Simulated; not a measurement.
# BeBH (singlet): PBE0, B3LYP, wB97M-V, B2PLYP over a scan of the angle B1–Be2–H3, cc-pVDZ

Aim: run BeBH (singlet) with these functionals over a scan of the angle B1–Be2–H3, and hold them against the top wave-function level at the same points.

Computed with an electronic-structure code, Gaussian basis. Level: cc-pVDZ, all electrons in the functionals, frozen cores in the correlation of double hybrids and RPA.

The runs, in order: PBE0, B3LYP, wB97M-V, B2PLYP, at 72.3°; 91.7°; 103.1°; 125.1°; 137.2°; 159.5°; 180.0°.

29 further runs of the same task are left out: 21 for a known fault of the program, 6 that didn't finish, 2 set aside as unsound or not needed.

**1. What is computed**

The geometry derives from a PBE0/def2-TZVP stationary point (not a proven minimum). One angle is set to the value named; bond lengths are kept.

3 atoms, charge 0, spin multiplicity 1.

Atoms are counted from 1 here; the program's logs count them from 0.

Bond lengths: B1–Be2 2.042 Å, Be2–H3 1.345 Å. Angles: B1–Be2–H3 180.0°.

No dispersion term is added; wB97M-V holds VV10 nonlocal correlation. B3LYP takes the VWN-RPA correlation.

The geometry shown and the zero of energy belong to the point 180.0°. The yardstick, RCCSDTQ, and other wave-function levels (R restricted, U unrestricted, valence and pair active spaces) come from earlier runs.

**2. PBE0, 72.3°**

Contents of in.yaml:

```yaml
crystal:
  periodic: [false, false, false]
  atoms:
    - {symbol: B, position_ang: [0.740749, 0.000000, 0.617917]}
    - {symbol: Be, position_ang: [-0.908437, 0.000000, -0.586896]}
    - {symbol: H, position_ang: [0.177358, 0.000000, -1.380124]}
basis:
  gaussian: {orbitals: cc-pVDZ}
magnetization: {spin_polarized: true, initial_magnetization: 0}
hamiltonian: {xc: {name: PBE0}}
output: {orbitals: {seedname: orbitals}}
```

Started as:

```console
dft run in.yaml --threads 1 --pin off --events-out ev --progress --plain --max-ram 2393MiB
```

What it wrote, shortened:

```text
Functional definition: PBE0
  name "PBE0"
  cite "Adamo & Barone, J. Chem. Phys. 110, 6158 (1999) doi:10.1063/1.478522"
  cite "Perdew, Burke & Ernzerhof, Phys. Rev. Lett. 77, 3865 (1996) doi:10.1103/PhysRevLett.77.3865"
  parent pbe
[...]
350 factors; their error is unknown
[...]
mean field -1085.42868281 eV, -39.8887683634 hartree, gradient 9.0e-6 eV, S^2 0.628044; 10 other end points of the search recorded, 0 dependent functions left out
reference -1085.42870679 eV, -39.8887692447 hartree; 5, 5 occupied and 28, 28 virtual orbitals, 350 factors
Total energy: -1085.42870679 eV, -39.8887692447 hartree
```

It took 1.1 s on 1 thread of AMD EPYC 9B45, shared host.

From the report: ⟨S²⟩ of the determinant 0.628 (pure singlet: 0.00). The determinant is far from a pure spin state, so its energy mixes those of several spin states (harmless only where they are near-degenerate, as at dissociation).

**3. PBE0, 91.7°**

Contents of in.yaml:

```yaml
crystal:
  periodic: [false, false, false]
  atoms:
    - {symbol: B, position_ang: [0.638980, 0.000000, 0.751595]}
    - {symbol: Be, position_ang: [-0.783630, 0.000000, -0.713864]}
    - {symbol: H, position_ang: [0.152991, 0.000000, -1.678696]}
basis:
  gaussian: {orbitals: cc-pVDZ}
magnetization: {spin_polarized: true, initial_magnetization: 0}
hamiltonian: {xc: {name: PBE0}}
output: {forces: true, orbitals: {seedname: orbitals}}
```

The command is unchanged.

What it wrote:

```text
Functional definition: PBE0
  name "PBE0"
  cite "Adamo & Barone, J. Chem. Phys. 110, 6158 (1999) doi:10.1063/1.478522"
  cite "Perdew, Burke & Ernzerhof, Phys. Rev. Lett. 77, 3865 (1996) doi:10.1103/PhysRevLett.77.3865"
  parent pbe
  parameter a = 0.25
  parameter kappa = 0.804
  parameter beta = 0.06672455060314922
  exchange = (1 - a)*pbe_x(kappa = kappa, mu = beta*pi^2/3) + a*exact_x
  correlation = pbe_c(beta = beta)
306 factors; integrals over basis functions are off by at most 9.5e-4 eV
mean field evaluation 1: about -1085.0073 eV, gradient 6.1e0 eV
mean field evaluation 2: about -1085.1726 eV, gradient 4.3e0 eV
mean field evaluation 4: about -1085.3961 eV, gradient 2.7e-1 eV
mean field evaluation 8: about -1085.4035 eV, gradient 2.3e-2 eV
mean field evaluation 16: about -1085.4035 eV, gradient 2.7e-5 eV
mean field evaluation 32: about -1085.5813 eV, gradient 1.7e-1 eV
mean field evaluation 64: about -1085.3953 eV, gradient 2.6e-1 eV
mean field -1085.58265224 eV, -39.8944266355 hartree, gradient 4.9e-7 eV, S^2 0.669560; 10 other end points of the search recorded, 0 dependent functions left out
the calculation of the forces begins
reference -1085.58267692 eV, -39.8944275424 hartree; 5, 5 occupied and 28, 28 virtual orbitals, 306 factors
Total energy: -1085.58267692 eV, -39.8944275424 hartree
Atom 0 at     0.638980     0.000000     0.751595 Å, force    -1.062828    -0.000000    -0.504325 eV/Å
Atom 1 at    -0.783630     0.000000    -0.713864 Å, force     1.173810     0.000000     1.286920 eV/Å
Atom 2 at     0.152991     0.000000    -1.678696 Å, force    -0.110982    -0.000000    -0.782595 eV/Å
Dipole moment:    -0.426871    -0.059981    -0.075901 e Å
```

Run time: 1.3 s. Hardware: 1 thread of AMD EPYC 9B45, shared host.

From the report: ⟨S²⟩ of the determinant 0.670 (pure singlet: 0.00). The determinant is far from a pure spin state, so its energy mixes those of several spin states (harmless only where they are near-degenerate, as at dissociation).

**4. PBE0, 103.1°**

Contents of in.yaml:

```yaml
crystal:
  periodic: [false, false, false]
  atoms:
    - {symbol: B, position_ang: [0.570446, 0.000000, 0.820344]}
    - {symbol: Be, position_ang: [-0.699582, 0.000000, -0.779162]}
    - {symbol: H, position_ang: [0.136582, 0.000000, -1.832249]}
basis:
  gaussian: {orbitals: cc-pVDZ}
magnetization: {spin_polarized: true, initial_magnetization: 0}
hamiltonian: {xc: {name: PBE0}}
output: {orbitals: {seedname: orbitals}}
```

The command is unchanged.

What it wrote, shortened:

```text
Functional definition: PBE0
  name "PBE0"
  cite "Adamo & Barone, J. Chem. Phys. 110, 6158 (1999) doi:10.1063/1.478522"
  cite "Perdew, Burke & Ernzerhof, Phys. Rev. Lett. 77, 3865 (1996) doi:10.1103/PhysRevLett.77.3865"
  parent pbe
[...]
350 factors; their error is unknown
[...]
mean field -1085.76399526 eV, -39.9010908686 hartree, gradient 7.8e-6 eV, S^2 0.687447; 7 other end points of the search recorded, 0 dependent functions left out
reference -1085.76402001 eV, -39.9010917781 hartree; 5, 5 occupied and 28, 28 virtual orbitals, 350 factors
Total energy: -1085.76402001 eV, -39.9010917781 hartree
```

Run time: 0.99 s. Hardware: 1 thread of AMD EPYC 9B45, shared host.

From the report: ⟨S²⟩ of the determinant 0.687 (pure singlet: 0.00). The determinant is far from a pure spin state, so its energy mixes those of several spin states (harmless only where they are near-degenerate, as at dissociation).

**5. PBE0, 125.1°**

Contents of in.yaml:

```yaml
crystal:
  periodic: [false, false, false]
  atoms:
    - {symbol: B, position_ang: [0.422881, 0.000000, 0.929558]}
    - {symbol: Be, position_ang: [-0.518612, 0.000000, -0.882893]}
    - {symbol: H, position_ang: [0.101251, 0.000000, -2.076179]}
basis:
  gaussian: {orbitals: cc-pVDZ}
magnetization: {spin_polarized: true, initial_magnetization: 0}
hamiltonian: {xc: {name: PBE0}}
output: {orbitals: {seedname: orbitals}}
```

Launched as before.

What it wrote, shortened:

```text
Functional definition: PBE0
  name "PBE0"
  cite "Adamo & Barone, J. Chem. Phys. 110, 6158 (1999) doi:10.1063/1.478522"
  cite "Perdew, Burke & Ernzerhof, Phys. Rev. Lett. 77, 3865 (1996) doi:10.1103/PhysRevLett.77.3865"
  parent pbe
[...]
350 factors; their error is unknown
[...]
mean field -1086.09704352 eV, -39.9133301664 hartree, gradient 8.6e-6 eV, S^2 0.721201; 7 other end points of the search recorded, 0 dependent functions left out
reference -1086.09706881 eV, -39.9133310957 hartree; 5, 5 occupied and 28, 28 virtual orbitals, 350 factors
Total energy: -1086.09706881 eV, -39.9133310957 hartree
```

Run time: 0.96 s. Hardware: 1 thread of AMD EPYC 9B45, shared host.

From the report: ⟨S²⟩ of the determinant 0.721 (pure singlet: 0.00). The determinant is far from a pure spin state, so its energy mixes those of several spin states (harmless only where they are near-degenerate, as at dissociation).

**6. PBE0, 137.2°**

Contents of in.yaml:

```yaml
crystal:
  periodic: [false, false, false]
  atoms:
    - {symbol: B, position_ang: [0.334725, 0.000000, 0.975273]}
    - {symbol: Be, position_ang: [-0.410499, 0.000000, -0.926313]}
    - {symbol: H, position_ang: [0.080143, 0.000000, -2.178284]}
basis:
  gaussian: {orbitals: cc-pVDZ}
magnetization: {spin_polarized: true, initial_magnetization: 0}
hamiltonian: {xc: {name: PBE0}}
output: {forces: true, orbitals: {seedname: orbitals}}
```

The command is unchanged.

What it wrote:

```text
Functional definition: PBE0
  name "PBE0"
  cite "Adamo & Barone, J. Chem. Phys. 110, 6158 (1999) doi:10.1063/1.478522"
  cite "Perdew, Burke & Ernzerhof, Phys. Rev. Lett. 77, 3865 (1996) doi:10.1103/PhysRevLett.77.3865"
  parent pbe
  parameter a = 0.25
  parameter kappa = 0.804
  parameter beta = 0.06672455060314922
  exchange = (1 - a)*pbe_x(kappa = kappa, mu = beta*pi^2/3) + a*exact_x
  correlation = pbe_c(beta = beta)
305 factors; integrals over basis functions are off by at most 1.2e-3 eV
mean field evaluation 1: about -1085.6352 eV, gradient 5.8e0 eV
mean field evaluation 2: about -1085.9055 eV, gradient 2.3e0 eV
mean field evaluation 4: about -1085.9662 eV, gradient 1.2e-1 eV
mean field evaluation 8: about -1085.9712 eV, gradient 1.9e-2 eV
mean field evaluation 16: about -1086.0619 eV, gradient 5.8e-1 eV
mean field evaluation 32: about -1086.2427 eV, gradient 2.5e-6 eV
mean field evaluation 64: about -1086.2403 eV, gradient 1.1e-1 eV
mean field -1086.24274711 eV, -39.9186846744 hartree, gradient 2.5e-6 eV, S^2 0.736887; 6 other end points of the search recorded, 0 dependent functions left out
the calculation of the forces begins
reference -1086.24277280 eV, -39.9186856185 hartree; 5, 5 occupied and 28, 28 virtual orbitals, 305 factors
Total energy: -1086.24277280 eV, -39.9186856185 hartree
Atom 0 at     0.334725     0.000000     0.975273 Å, force    -0.571300    -0.000001    -0.635774 eV/Å
Atom 1 at    -0.410499     0.000000    -0.926313 Å, force     0.954931     0.000002     0.905396 eV/Å
Atom 2 at     0.080143     0.000000    -2.178284 Å, force    -0.383631    -0.000001    -0.269622 eV/Å
Dipole moment:    -0.358212     0.000000    -0.111125 e Å
```

Wall time 0.93 s (1 thread of AMD EPYC 9B45, shared host).

From the report: ⟨S²⟩ of the determinant 0.737 (pure singlet: 0.00). The determinant is far from a pure spin state, so its energy mixes those of several spin states (harmless only where they are near-degenerate, as at dissociation).

The fields below are evaluated on a grid from the run's orbitals.

Frontier orbitals at PBE0/cc-pVDZ (alpha spin), with the share of their density that lies nearest to each atom:

| orbital | energy (eV) | lies on |
| --- | --- | --- |
| HOMO-1 | -9.18 | H3 69 %; Be2 21 %; B1 10 % |
| HOMO | -5.89 | B1 72 %; Be2 24 % |
| LUMO | -2.75 | B1 61 %; Be2 34 % |

ELF in a plane through or near 3 of the atoms.

Ten even steps from ' ' (0.00) to '@' (1.00):
```
                                                        
                                                        
          ........                                      
      ..--++++++--..              ..::..                
    ..++##%%%%##**::          ..--**##**==..            
  ..++%%@@@@@@@@%%==....    ..==%%@@@@@@@@%%--          
  ::##@@@@@@@@@@%%==----::....**@@@@@@@@@@@@%%::        
  ==%%@@@@@@@@@@**--==**++--::##@@@@@@@@@@@@@@==        
..==%%@@@@@@@@++--..++%%%%==..##@@@@@@@@@@@@@@**        
..==%%@@@@@@%%--**--**@@@@--  ::@@@@@@@@@@@@@@##..      
  --##@@@@@@%%--..::@@@@%%..**--==@@@@@@@@@@@@**..      
  ::++%%%%%%##==..%%@@@@##::@@++::@@@@@@@@@@@@++        
  ..--**##**++----%%@@@@%%--==--::%%@@@@@@@@%%--        
    ..------::..::**@@@@@@++    ::##@@@@@@%%==..        
        ..      ..==##@@@@##..  ..++##%%##==..          
                  ::==**##**::    ..::::..              
                    ::==++==..                          
                      ..::::                            
                                                        
                                                        
```
The map spans 8.6 Å across and 6.0 Å up, centred on the molecule. Atoms in the plane (x, y in Å): B1 (-1.7, 0.1), Be2 (0.3, -0.4), H3 (1.5, 0.2).

log10 of the density (e/Å³) in the same plane.

Ten even steps from '0' (-4.0) to '9' (1.2):
```
0000011110000000000000000000
0001112221110000010000000000
0012222322221111111111000000
0122333333322222222221100000
1123344444333333333322110000
1234455555544444455443221000
2234556666555455556554321000
2334566776665556666654332100
2345567787766666677765432100
2345567898776666778765432100
2335566787777798777665432100
2234556667776799776654332100
1234455666666677666554322000
1223444555666655555443321000
0122334445555555544433211000
0011222334444444433322110000
0000112223333433332221100000
0000001122233332222111000000
0000000111222222211100000000
0000000001111111111000000000
```
The map spans 8.6 Å across and 6.0 Å up, centred on the molecule. Atoms in the plane (x, y in Å): B1 (-1.7, 0.1), Be2 (0.3, -0.4), H3 (1.5, 0.2).

On the surface of density 0.002 e/bohr³ the electrostatic potential runs from -1.11 V near B1 to 3.23 V near Be2.

The spin density lies nearest to B1 74 % (both signs); Be2 25 % (both signs).

**7. PBE0, 159.5°**

Contents of in.yaml:

```yaml
crystal:
  periodic: [false, false, false]
  atoms:
    - {symbol: B, position_ang: [0.162529, 0.000000, 1.780941]}
    - {symbol: Be, position_ang: [-0.200903, 0.000000, -0.228861]}
    - {symbol: H, position_ang: [0.038374, 0.000000, -1.552080]}
basis:
  gaussian: {orbitals: cc-pVDZ}
magnetization: {spin_polarized: true, initial_magnetization: 0}
hamiltonian: {xc: {name: PBE0}}
output: {forces: true, orbitals: {seedname: orbitals}}
```

Same command.

What it wrote:

```text
Functional definition: PBE0
  name "PBE0"
  cite "Adamo & Barone, J. Chem. Phys. 110, 6158 (1999) doi:10.1063/1.478522"
  cite "Perdew, Burke & Ernzerhof, Phys. Rev. Lett. 77, 3865 (1996) doi:10.1103/PhysRevLett.77.3865"
  parent pbe
  parameter a = 0.25
  parameter kappa = 0.804
  parameter beta = 0.06672455060314922
  exchange = (1 - a)*pbe_x(kappa = kappa, mu = beta*pi^2/3) + a*exact_x
  correlation = pbe_c(beta = beta)
305 factors; integrals over basis functions are off by at most 1.3e-3 eV
mean field evaluation 1: about -1085.8225 eV, gradient 5.6e0 eV
mean field evaluation 2: about -1086.0808 eV, gradient 1.6e0 eV
mean field evaluation 4: about -1086.1079 eV, gradient 3.5e-1 eV
mean field evaluation 8: about -1086.1136 eV, gradient 2.6e-2 eV
mean field evaluation 16: about -1086.1136 eV, gradient 1.3e-5 eV
mean field evaluation 32: about -1086.4219 eV, gradient 7.9e-4 eV
mean field evaluation 64: about -1086.1136 eV, gradient 2.7e-5 eV
mean field -1086.42191407 eV, -39.9252689388 hartree, gradient 1.5e-9 eV, S^2 0.756975; 8 other end points of the search recorded, 0 dependent functions left out
the calculation of the forces begins
reference -1086.42194006 eV, -39.9252698941 hartree; 5, 5 occupied and 28, 28 virtual orbitals, 305 factors
Total energy: -1086.42194006 eV, -39.9252698941 hartree
Atom 0 at     0.162529     0.000000     1.780941 Å, force    -0.284030     0.000000    -0.735161 eV/Å
Atom 1 at    -0.200903     0.000000    -0.228861 Å, force     0.497646    -0.000000     0.822929 eV/Å
Atom 2 at     0.038374     0.000000    -1.552080 Å, force    -0.213616     0.000000    -0.087768 eV/Å
Dipole moment:    -0.186830    -0.000000    -0.145840 e Å
```

Run time: 1.5 s. Hardware: 1 thread of AMD EPYC 9B45, shared host.

From the report: ⟨S²⟩ of the determinant 0.757 (pure singlet: 0.00). The determinant is far from a pure spin state, so its energy mixes those of several spin states (harmless only where they are near-degenerate, as at dissociation).

**8. PBE0, 180.0°**

Contents of in.yaml:

```yaml
crystal:
  periodic: [false, false, false]
  atoms:
    - {symbol: B, position_ang: [0.000000, 0.000000, 1.809825]}
    - {symbol: Be, position_ang: [0.000000, 0.000000, -0.232573]}
    - {symbol: H, position_ang: [0.000000, 0.000000, -1.577252]}
basis:
  gaussian: {orbitals: cc-pVDZ}
magnetization: {spin_polarized: true, initial_magnetization: 0}
hamiltonian: {xc: {name: PBE0}}
output: {orbitals: {seedname: orbitals}}
```

Launched as before.

What it wrote, shortened:

```text
Functional definition: PBE0
  name "PBE0"
  cite "Adamo & Barone, J. Chem. Phys. 110, 6158 (1999) doi:10.1063/1.478522"
  cite "Perdew, Burke & Ernzerhof, Phys. Rev. Lett. 77, 3865 (1996) doi:10.1103/PhysRevLett.77.3865"
  parent pbe
[...]
350 factors; their error is unknown
[...]
mean field -1086.47663252 eV, -39.9272798048 hartree, gradient 2.4e-5 eV, S^2 0.763084; 7 other end points of the search recorded, 0 dependent functions left out
reference -1086.47665817 eV, -39.9272807476 hartree; 5, 5 occupied and 28, 28 virtual orbitals, 350 factors
Total energy: -1086.47665817 eV, -39.9272807476 hartree
```

It took 0.48 s on 1 thread of AMD EPYC 9B45, shared host.

From the report: ⟨S²⟩ of the determinant 0.763 (pure singlet: 0.00). The determinant is far from a pure spin state, so its energy mixes those of several spin states (harmless only where they are near-degenerate, as at dissociation).

Orbitals, density, ELF and potential are computed afterwards from the orbital file.

Frontier orbitals at PBE0/cc-pVDZ (alpha spin), with the share of their density that lies nearest to each atom:

| orbital | energy (eV) | lies on |
| --- | --- | --- |
| HOMO | -5.95 | B1 77 %; Be2 20 % |
| LUMO | -2.78 | B1 69 %; Be2 27 % |

ELF in a plane through or near 3 of the atoms.

Ten even steps from '0' (0.00) to '9' (1.00):
```
0000000000000000000000000000
0000000000000000000000000000
0000000011100000000001110000
0000001466420012100124442000
0000003788630013211135654000
0000037999961135532358887300
0000279999981148864479998520
0000499999990038985369999730
0001699999981216983119999851
0001799999978935973718999851
0001799999979945974828999851
0001699999981516983019999851
0000499999990038985369999730
0000279999981148864479998520
0000037999961135532358887300
0000002788630013211135654000
0000001466420012100124442000
0000000011100000000001110000
0000000000000000000000000000
0000000000000000000000000000
```
The map spans 8.8 Å across and 5.2 Å up, centred on the molecule. Atoms in the plane (x, y in Å): B1 (1.8, 0.0), Be2 (-0.2, 0.0), H3 (-1.6, 0.0).

On the surface of density 0.002 e/bohr³ the electrostatic potential runs from -1.13 V near B1 to 2.19 V near Be2.

The spin density lies nearest to B1 77 % (both signs); Be2 22 % (both signs).

**9. B3LYP, 72.3°**

Contents of in.yaml:

```yaml
crystal:
  periodic: [false, false, false]
  atoms:
    - {symbol: B, position_ang: [0.740749, 0.000000, 0.617917]}
    - {symbol: Be, position_ang: [-0.908437, 0.000000, -0.586896]}
    - {symbol: H, position_ang: [0.177358, 0.000000, -1.380124]}
basis:
  gaussian: {orbitals: cc-pVDZ}
magnetization: {spin_polarized: true, initial_magnetization: 0}
hamiltonian: {xc: {name: B3LYP}}
```

Launched as before.

What it wrote, shortened:

```text
Functional definition: B3LYP
  name "B3LYP"
  cite "Stephens, Devlin, Chabalowski & Frisch, J. Phys. Chem. 98, 11623 (1994) doi:10.1021/j100096a001"
  cite "Becke, Phys. Rev. A 38, 3098 (1988) doi:10.1103/PhysRevA.38.3098"
  cite "Lee, Yang & Parr, Phys. Rev. B 37, 785 (1988) doi:10.1103/PhysRevB.37.785"
  cite "Vosko, Wilk & Nusair, Can. J. Phys. 58, 1200 (1980) doi:10.1139/p80-159"
[...]
350 factors; their error is unknown
[...]
mean field -1087.61338559 eV, -39.9690547097 hartree, gradient 5.4e-6 eV, S^2 0.547622; 8 other end points of the search recorded, 0 dependent functions left out
reference -1087.61357531 eV, -39.9690616815 hartree; 5, 5 occupied and 28, 28 virtual orbitals, 350 factors
Total energy: -1087.61357531 eV, -39.9690616815 hartree
```

Wall time 0.96 s (1 thread of AMD EPYC 9B45, shared host).

From the report: ⟨S²⟩ of the determinant 0.548 (pure singlet: 0.00). The determinant is far from a pure spin state, so its energy mixes those of several spin states (harmless only where they are near-degenerate, as at dissociation).

**10. B3LYP, 91.7°**

Contents of in.yaml:

```yaml
crystal:
  periodic: [false, false, false]
  atoms:
    - {symbol: B, position_ang: [0.638980, 0.000000, 0.751595]}
    - {symbol: Be, position_ang: [-0.783630, 0.000000, -0.713864]}
    - {symbol: H, position_ang: [0.152991, 0.000000, -1.678696]}
basis:
  gaussian: {orbitals: cc-pVDZ}
magnetization: {spin_polarized: true, initial_magnetization: 0}
hamiltonian: {xc: {name: B3LYP}}
```

The command is unchanged.

What it wrote, shortened:

```text
Functional definition: B3LYP
  name "B3LYP"
  cite "Stephens, Devlin, Chabalowski & Frisch, J. Phys. Chem. 98, 11623 (1994) doi:10.1021/j100096a001"
  cite "Becke, Phys. Rev. A 38, 3098 (1988) doi:10.1103/PhysRevA.38.3098"
  cite "Lee, Yang & Parr, Phys. Rev. B 37, 785 (1988) doi:10.1103/PhysRevB.37.785"
  cite "Vosko, Wilk & Nusair, Can. J. Phys. 58, 1200 (1980) doi:10.1139/p80-159"
[...]
350 factors; their error is unknown
[...]
mean field -1087.79404467 eV, -39.9756938083 hartree, gradient 6.9e-6 eV, S^2 0.550840; 10 other end points of the search recorded, 0 dependent functions left out
reference -1087.79423984 eV, -39.9757009806 hartree; 5, 5 occupied and 28, 28 virtual orbitals, 350 factors
Total energy: -1087.79423984 eV, -39.9757009806 hartree
```

Wall time 1.4 s (1 thread of AMD EPYC 9B45, shared host).

From the report: ⟨S²⟩ of the determinant 0.551 (pure singlet: 0.00). The determinant is far from a pure spin state, so its energy mixes those of several spin states (harmless only where they are near-degenerate, as at dissociation).

[end of part 1 of 3]
